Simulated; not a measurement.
**SiH₂O (singlet): SPW92, PBE, r2SCAN, PBE0, B3LYP over a scan of the distance Si1–O2, cc-pVDZ**

How well do these functionals follow the top wave-function level for SiH₂O (singlet) over a scan of the distance Si1–O2?

Method: cc-pVDZ, all electrons in the functionals; program: unnamed code, Gaussian basis.

Plan: SPW92, PBE, r2SCAN, PBE0, B3LYP, at 1.508 Å; 1.657 Å; 1.854 Å; 2.341 Å; 3.050 Å; 4.498 Å.

8 further runs of the same task are left out: 8 for a known fault of the program. Runs told in other sessions of the task aren't counted.

### Step 1. The geometry

The geometry derives from a PBE0/def2-TZVP stationary point (not a proven minimum). One bond is set to the value named and the two fragments are kept rigid.

4 atoms, charge 0, spin multiplicity 1.

Atoms are counted from 1 here; the program's logs count them from 0.

Bond lengths: Si1–O2 1.657 Å, Si1–H3 1.532 Å, O2–H4 0.961 Å. Angles: O2–Si1–H3 94.4°, Si1–O2–H4 114.2°.

No dispersion term is added. B3LYP takes the VWN-RPA correlation.

The geometry shown and the zero of energy belong to the point 1.657 Å. The yardstick, RCCSDTQ, and other wave-function levels (R restricted, U unrestricted, valence and pair active spaces) come from earlier runs.

### Step 2. SPW92, 1.508 Å

in.yaml reads:

```yaml
crystal:
  periodic: [false, false, false]
  atoms:
    - {symbol: Si, position_ang: [0.000000, -0.109237, 0.551822]}
    - {symbol: O, position_ang: [0.000000, 0.146113, -0.934402]}
    - {symbol: H, position_ang: [0.000000, 1.375904, 0.926331]}
    - {symbol: H, position_ang: [0.000000, -0.651406, -1.470336]}
basis:
  gaussian: {orbitals: cc-pVDZ}
magnetization: {spin_polarized: true, initial_magnetization: 0}
hamiltonian: {xc: {name: SPW92}}
```

On the command line:

```
> dft run in.yaml --threads 1 --pin off --events-out ev --progress --plain --max-ram 2816MiB --backend cpu
```

Output, cut to the lines that bear on the results:

```text
Functional definition: SPW92
  name "SPW92"
  cite "Dirac, Proc. Camb. Phil. Soc. 26, 376 (1930) doi:10.1017/S0305004100016108"
  cite "Slater, Phys. Rev. 81, 385 (1951) doi:10.1103/PhysRev.81.385"
  cite "Perdew & Wang, Phys. Rev. B 45, 13244 (1992) doi:10.1103/PhysRevB.45.13244"
[...]
489 factors; their error is unknown
[...]
mean field -9909.17800175 eV, -364.1555748823 hartree, gradient 2.0e-5 eV, S^2 0.000000; 0 other end points of the search recorded, 0 dependent functions left out
reference -9909.17802580 eV, -364.1555757660 hartree; 12, 12 occupied and 30, 30 virtual orbitals, 489 factors
Total energy: -9909.17802580 eV, -364.1555757660 hartree
```

Run time: 0.59 s. Hardware: 1 thread of AMD EPYC 7R13, shared host.

From the report: ⟨S²⟩ of the determinant 0.000 (pure singlet: 0.00).

### Step 3. SPW92, 1.657 Å

in.yaml reads:

```yaml
crystal:
  periodic: [false, false, false]
  atoms:
    - {symbol: Si, position_ang: [0.000000, -0.118572, 0.606157]}
    - {symbol: O, position_ang: [0.000000, 0.162082, -1.027349]}
    - {symbol: H, position_ang: [0.000000, 1.366569, 0.980666]}
    - {symbol: H, position_ang: [0.000000, -0.635437, -1.563283]}
basis:
  gaussian: {orbitals: cc-pVDZ}
magnetization: {spin_polarized: true, initial_magnetization: 0}
hamiltonian: {xc: {name: SPW92}}
```

Same command.

Output, cut to the lines that bear on the results:

```text
Functional definition: SPW92
  name "SPW92"
  cite "Dirac, Proc. Camb. Phil. Soc. 26, 376 (1930) doi:10.1017/S0305004100016108"
  cite "Slater, Phys. Rev. 81, 385 (1951) doi:10.1103/PhysRev.81.385"
  cite "Perdew & Wang, Phys. Rev. B 45, 13244 (1992) doi:10.1103/PhysRevB.45.13244"
[...]
489 factors; their error is unknown
[...]
mean field -9909.81571607 eV, -364.1790104512 hartree, gradient 7.6e-6 eV, S^2 0.000000; 1 other end points of the search recorded, 0 dependent functions left out
reference -9909.81574033 eV, -364.1790113426 hartree; 12, 12 occupied and 30, 30 virtual orbitals, 489 factors
Total energy: -9909.81574033 eV, -364.1790113426 hartree
```

Wall time 0.37 s (1 thread of AMD EPYC 7R13, shared host).

From the report: ⟨S²⟩ of the determinant 0.000 (pure singlet: 0.00).

### Step 4. SPW92, 1.854 Å

in.yaml reads:

```yaml
crystal:
  periodic: [false, false, false]
  atoms:
    - {symbol: Si, position_ang: [0.000000, -0.130851, 0.677624]}
    - {symbol: O, position_ang: [0.000000, 0.183087, -1.149604]}
    - {symbol: H, position_ang: [0.000000, 1.354290, 1.052133]}
    - {symbol: H, position_ang: [0.000000, -0.614432, -1.685538]}
basis:
  gaussian: {orbitals: cc-pVDZ}
magnetization: {spin_polarized: true, initial_magnetization: 0}
hamiltonian: {xc: {name: SPW92}}
```

The command is unchanged.

Output, cut to the lines that bear on the results:

```text
Functional definition: SPW92
  name "SPW92"
  cite "Dirac, Proc. Camb. Phil. Soc. 26, 376 (1930) doi:10.1017/S0305004100016108"
  cite "Slater, Phys. Rev. 81, 385 (1951) doi:10.1103/PhysRev.81.385"
  cite "Perdew & Wang, Phys. Rev. B 45, 13244 (1992) doi:10.1103/PhysRevB.45.13244"
[...]
489 factors; their error is unknown
[...]
mean field -9909.55372344 eV, -364.1693823996 hartree, gradient 2.4e-5 eV, S^2 0.000000; 1 other end points of the search recorded, 0 dependent functions left out
reference -9909.55374799 eV, -364.1693833018 hartree; 12, 12 occupied and 30, 30 virtual orbitals, 489 factors
Total energy: -9909.55374799 eV, -364.1693833018 hartree
```

Wall time 0.34 s (1 thread of AMD EPYC 7R13, shared host).

From the report: ⟨S²⟩ of the determinant 0.000 (pure singlet: 0.00).

From 1.657 Å: +6.0 kcal/mol.

### Step 5. SPW92, 2.341 Å

in.yaml reads:

```yaml
crystal:
  periodic: [false, false, false]
  atoms:
    - {symbol: Si, position_ang: [0.000000, -0.161273, 0.854692]}
    - {symbol: O, position_ang: [0.000000, 0.235128, -1.452503]}
    - {symbol: H, position_ang: [0.000000, 1.323868, 1.229201]}
    - {symbol: H, position_ang: [0.000000, -0.562391, -1.988437]}
basis:
  gaussian: {orbitals: cc-pVDZ}
magnetization: {spin_polarized: true, initial_magnetization: 0}
hamiltonian: {xc: {name: SPW92}}
```

Same command.

Output, cut to the lines that bear on the results:

```text
Functional definition: SPW92
  name "SPW92"
  cite "Dirac, Proc. Camb. Phil. Soc. 26, 376 (1930) doi:10.1017/S0305004100016108"
  cite "Slater, Phys. Rev. 81, 385 (1951) doi:10.1103/PhysRev.81.385"
  cite "Perdew & Wang, Phys. Rev. B 45, 13244 (1992) doi:10.1103/PhysRevB.45.13244"
[...]
489 factors; their error is unknown
[...]
mean field -9907.58284142 eV, -364.0969538212 hartree, gradient 4.3e-5 eV, S^2 0.000000; 5 other end points of the search recorded, 0 dependent functions left out
reference -9907.58286748 eV, -364.0969547790 hartree; 12, 12 occupied and 30, 30 virtual orbitals, 489 factors
Total energy: -9907.58286748 eV, -364.0969547790 hartree
```

Wall time 0.61 s (1 thread of AMD EPYC 7R13, shared host).

From the report: ⟨S²⟩ of the determinant 0.000 (pure singlet: 0.00).

From 1.657 Å: +51.5 kcal/mol.

### Step 6. SPW92, 3.050 Å

in.yaml reads:

```yaml
crystal:
  periodic: [false, false, false]
  atoms:
    - {symbol: Si, position_ang: [0.000000, -0.205563, 1.112476]}
    - {symbol: O, position_ang: [0.000000, 0.310893, -1.893480]}
    - {symbol: H, position_ang: [0.000000, 1.279578, 1.486985]}
    - {symbol: H, position_ang: [0.000000, -0.486626, -2.429414]}
basis:
  gaussian: {orbitals: cc-pVDZ}
magnetization: {spin_polarized: true, initial_magnetization: 0}
hamiltonian: {xc: {name: SPW92}}
```

Launched as before.

Output, cut to the lines that bear on the results:

```text
Functional definition: SPW92
  name "SPW92"
  cite "Dirac, Proc. Camb. Phil. Soc. 26, 376 (1930) doi:10.1017/S0305004100016108"
  cite "Slater, Phys. Rev. 81, 385 (1951) doi:10.1103/PhysRev.81.385"
  cite "Perdew & Wang, Phys. Rev. B 45, 13244 (1992) doi:10.1103/PhysRevB.45.13244"
[...]
489 factors; their error is unknown
[...]
mean field -9905.41233738 eV, -364.0171892692 hartree, gradient 2.5e-5 eV, S^2 0.242836; 13 other end points of the search recorded, 0 dependent functions left out
reference -9905.41236441 eV, -364.0171902625 hartree; 12, 12 occupied and 30, 30 virtual orbitals, 489 factors
Total energy: -9905.41236441 eV, -364.0171902625 hartree
```

Run time: 1.9 s. Hardware: 1 thread of AMD EPYC 7R13, shared host.

From the report: ⟨S²⟩ of the determinant 0.243 (pure singlet: 0.00).

From 1.657 Å: +101.5 kcal/mol.

### Step 7. SPW92, 4.498 Å

in.yaml reads:

```yaml
crystal:
  periodic: [false, false, false]
  atoms:
    - {symbol: Si, position_ang: [0.000000, -0.296018, 1.638953]}
    - {symbol: O, position_ang: [0.000000, 0.465628, -2.794093]}
    - {symbol: H, position_ang: [0.000000, 1.189123, 2.013462]}
    - {symbol: H, position_ang: [0.000000, -0.331891, -3.330027]}
basis:
  gaussian: {orbitals: cc-pVDZ}
magnetization: {spin_polarized: true, initial_magnetization: 0}
hamiltonian: {xc: {name: SPW92}}
```

The command is unchanged.

Output, cut to the lines that bear on the results:

```text
Functional definition: SPW92
  name "SPW92"
  cite "Dirac, Proc. Camb. Phil. Soc. 26, 376 (1930) doi:10.1017/S0305004100016108"
  cite "Slater, Phys. Rev. 81, 385 (1951) doi:10.1103/PhysRev.81.385"
  cite "Perdew & Wang, Phys. Rev. B 45, 13244 (1992) doi:10.1103/PhysRevB.45.13244"
[...]
489 factors; their error is unknown
[...]
mean field -9904.07686916 eV, -363.9681117171 hartree, gradient 1.3e-6 eV, S^2 0.771747; 17 other end points of the search recorded, 0 dependent functions left out
reference -9904.07689884 eV, -363.9681128079 hartree; 12, 12 occupied and 30, 30 virtual orbitals, 489 factors
Total energy: -9904.07689884 eV, -363.9681128079 hartree
```

It took 2.3 s on 1 thread of AMD EPYC 7R13, shared host.

From the report: ⟨S²⟩ of the determinant 0.772 (pure singlet: 0.00). The determinant of SPW92 (⟨S²⟩ 0.77) is far from a pure spin state, so its energy mixes those of several spin states; that is harmless only where they are near-degenerate.

From 1.657 Å: +132.3 kcal/mol.

### Step 8. PBE, 1.508 Å

in.yaml reads:

```yaml
crystal:
  periodic: [false, false, false]
  atoms:
    - {symbol: Si, position_ang: [0.000000, -0.109237, 0.551822]}
    - {symbol: O, position_ang: [0.000000, 0.146113, -0.934402]}
    - {symbol: H, position_ang: [0.000000, 1.375904, 0.926331]}
    - {symbol: H, position_ang: [0.000000, -0.651406, -1.470336]}
basis:
  gaussian: {orbitals: cc-pVDZ}
magnetization: {spin_polarized: true, initial_magnetization: 0}
hamiltonian: {xc: {name: PBE}}
output: {orbitals: {seedname: orbitals}}
```

The command is unchanged.

Output, cut to the lines that bear on the results:

```text
Functional definition: PBE
  name "PBE"
  cite "Perdew, Burke & Ernzerhof, Phys. Rev. Lett. 77, 3865 (1996) doi:10.1103/PhysRevLett.77.3865"
  parent pbe
[...]
489 factors; their error is unknown
[...]
mean field -9949.53039299 eV, -365.6384979083 hartree, gradient 1.3e-5 eV, S^2 0.000000; 1 other end points of the search recorded, 0 dependent functions left out
reference -9949.53041859 eV, -365.6384988491 hartree; 12, 12 occupied and 30, 30 virtual orbitals, 489 factors
Total energy: -9949.53041859 eV, -365.6384988491 hartree
```

It took 0.71 s on 1 thread of AMD EPYC 7R13, shared host.

From the report: ⟨S²⟩ of the determinant 0.000 (pure singlet: 0.00).

### Step 9. PBE, 1.657 Å

in.yaml reads:

```yaml
crystal:
  periodic: [false, false, false]
  atoms:
    - {symbol: Si, position_ang: [0.000000, -0.118572, 0.606157]}
    - {symbol: O, position_ang: [0.000000, 0.162082, -1.027349]}
    - {symbol: H, position_ang: [0.000000, 1.366569, 0.980666]}
    - {symbol: H, position_ang: [0.000000, -0.635437, -1.563283]}
basis:
  gaussian: {orbitals: cc-pVDZ}
magnetization: {spin_polarized: true, initial_magnetization: 0}
hamiltonian: {xc: {name: PBE}}
output: {orbitals: {seedname: orbitals}}
```

Launched as before.

Output, cut to the lines that bear on the results:

```text
Functional definition: PBE
  name "PBE"
  cite "Perdew, Burke & Ernzerhof, Phys. Rev. Lett. 77, 3865 (1996) doi:10.1103/PhysRevLett.77.3865"
  parent pbe
[...]
489 factors; their error is unknown
[...]
mean field -9950.26395624 eV, -365.6654558607 hartree, gradient 6.0e-6 eV, S^2 0.000000; 1 other end points of the search recorded, 0 dependent functions left out
reference -9950.26398202 eV, -365.6654568079 hartree; 12, 12 occupied and 30, 30 virtual orbitals, 489 factors
Total energy: -9950.26398202 eV, -365.6654568079 hartree
```

Wall time 0.75 s (1 thread of AMD EPYC 7R13, shared host).

From the report: ⟨S²⟩ of the determinant 0.000 (pure singlet: 0.00).

### Step 10. PBE, 1.854 Å

in.yaml reads:

```yaml
crystal:
  periodic: [false, false, false]
  atoms:
    - {symbol: Si, position_ang: [0.000000, -0.130851, 0.677624]}
    - {symbol: O, position_ang: [0.000000, 0.183087, -1.149604]}
    - {symbol: H, position_ang: [0.000000, 1.354290, 1.052133]}
    - {symbol: H, position_ang: [0.000000, -0.614432, -1.685538]}
basis:
  gaussian: {orbitals: cc-pVDZ}
magnetization: {spin_polarized: true, initial_magnetization: 0}
hamiltonian: {xc: {name: PBE}}
output: {orbitals: {seedname: orbitals}}
```

The command is unchanged.

Output, cut to the lines that bear on the results:

```text
Functional definition: PBE
  name "PBE"
  cite "Perdew, Burke & Ernzerhof, Phys. Rev. Lett. 77, 3865 (1996) doi:10.1103/PhysRevLett.77.3865"
  parent pbe
[...]
489 factors; their error is unknown
[...]
mean field -9950.10412647 eV, -365.6595822249 hartree, gradient 2.2e-5 eV, S^2 0.000000; 1 other end points of the search recorded, 0 dependent functions left out
reference -9950.10415254 eV, -365.6595831830 hartree; 12, 12 occupied and 30, 30 virtual orbitals, 489 factors
Total energy: -9950.10415254 eV, -365.6595831830 hartree
```

It took 0.68 s on 1 thread of AMD EPYC 7R13, shared host.

From the report: ⟨S²⟩ of the determinant 0.000 (pure singlet: 0.00).

From 1.657 Å: +3.7 kcal/mol.

### Step 11. PBE, 2.341 Å

in.yaml reads:

```yaml
crystal:
  periodic: [false, false, false]
  atoms:
    - {symbol: Si, position_ang: [0.000000, -0.161273, 0.854692]}
    - {symbol: O, position_ang: [0.000000, 0.235128, -1.452503]}
    - {symbol: H, position_ang: [0.000000, 1.323868, 1.229201]}
    - {symbol: H, position_ang: [0.000000, -0.562391, -1.988437]}
basis:
  gaussian: {orbitals: cc-pVDZ}
magnetization: {spin_polarized: true, initial_magnetization: 0}
hamiltonian: {xc: {name: PBE}}
output: {orbitals: {seedname: orbitals}}
```

Same command.

Output, cut to the lines that bear on the results:

```text
Functional definition: PBE
  name "PBE"
  cite "Perdew, Burke & Ernzerhof, Phys. Rev. Lett. 77, 3865 (1996) doi:10.1103/PhysRevLett.77.3865"
  parent pbe
[...]
489 factors; their error is unknown
[...]
mean field -9948.31156149 eV, -365.5937066770 hartree, gradient 4.5e-5 eV, S^2 0.000000; 5 other end points of the search recorded, 0 dependent functions left out
reference -9948.31158911 eV, -365.5937076920 hartree; 12, 12 occupied and 30, 30 virtual orbitals, 489 factors
Total energy: -9948.31158911 eV, -365.5937076920 hartree
```

Wall time 1.2 s (1 thread of AMD EPYC 7R13, shared host).

From the report: ⟨S²⟩ of the determinant 0.000 (pure singlet: 0.00).

From 1.657 Å: +45.0 kcal/mol.

### Step 12. PBE, 3.050 Å

in.yaml reads:

```yaml
crystal:
  periodic: [false, false, false]
  atoms:
    - {symbol: Si, position_ang: [0.000000, -0.205563, 1.112476]}
    - {symbol: O, position_ang: [0.000000, 0.310893, -1.893480]}
    - {symbol: H, position_ang: [0.000000, 1.279578, 1.486985]}
    - {symbol: H, position_ang: [0.000000, -0.486626, -2.429414]}
basis:
  gaussian: {orbitals: cc-pVDZ}
magnetization: {spin_polarized: true, initial_magnetization: 0}
hamiltonian: {xc: {name: PBE}}
output: {orbitals: {seedname: orbitals}}
```

Same command.

Output, cut to the lines that bear on the results:

```text
Functional definition: PBE
  name "PBE"
  cite "Perdew, Burke & Ernzerhof, Phys. Rev. Lett. 77, 3865 (1996) doi:10.1103/PhysRevLett.77.3865"
  parent pbe
[...]
489 factors; their error is unknown
[...]
mean field -9946.31883513 eV, -365.5204753340 hartree, gradient 2.9e-5 eV, S^2 0.352894; 15 other end points of the search recorded, 0 dependent functions left out
reference -9946.31886497 eV, -365.5204764305 hartree; 12, 12 occupied and 30, 30 virtual orbitals, 489 factors
Total energy: -9946.31886497 eV, -365.5204764305 hartree
```

It took 4.9 s on 1 thread of AMD EPYC 7R13, shared host.

From the report: ⟨S²⟩ of the determinant 0.353 (pure singlet: 0.00).

From 1.657 Å: +91.0 kcal/mol.

### Step 13. PBE, 4.498 Å

in.yaml reads:

```yaml
crystal:
  periodic: [false, false, false]
  atoms:
    - {symbol: Si, position_ang: [0.000000, -0.296018, 1.638953]}
    - {symbol: O, position_ang: [0.000000, 0.465628, -2.794093]}
    - {symbol: H, position_ang: [0.000000, 1.189123, 2.013462]}
    - {symbol: H, position_ang: [0.000000, -0.331891, -3.330027]}
basis:
  gaussian: {orbitals: cc-pVDZ}
magnetization: {spin_polarized: true, initial_magnetization: 0}
hamiltonian: {xc: {name: PBE}}
output: {orbitals: {seedname: orbitals}}
```

The command is unchanged.

Output, cut to the lines that bear on the results:

```text
Functional definition: PBE
  name "PBE"
  cite "Perdew, Burke & Ernzerhof, Phys. Rev. Lett. 77, 3865 (1996) doi:10.1103/PhysRevLett.77.3865"
  parent pbe
[...]
489 factors; their error is unknown
[...]
mean field -9945.21566371 eV, -365.4799345320 hartree, gradient 9.8e-7 eV, S^2 0.859984; 18 other end points of the search recorded, 0 dependent functions left out
reference -9945.21569619 eV, -365.4799357257 hartree; 12, 12 occupied and 30, 30 virtual orbitals, 489 factors
Total energy: -9945.21569619 eV, -365.4799357257 hartree
```

Wall time 8.5 s (1 thread of AMD EPYC 7R13, shared host).

From the report: ⟨S²⟩ of the determinant 0.860 (pure singlet: 0.00). The determinant of PBE (⟨S²⟩ 0.86) is far from a pure spin state, so its energy mixes those of several spin states; that is harmless only where they are near-degenerate.

From 1.657 Å: +116.4 kcal/mol.

(Part 1 of 3 ends here.)
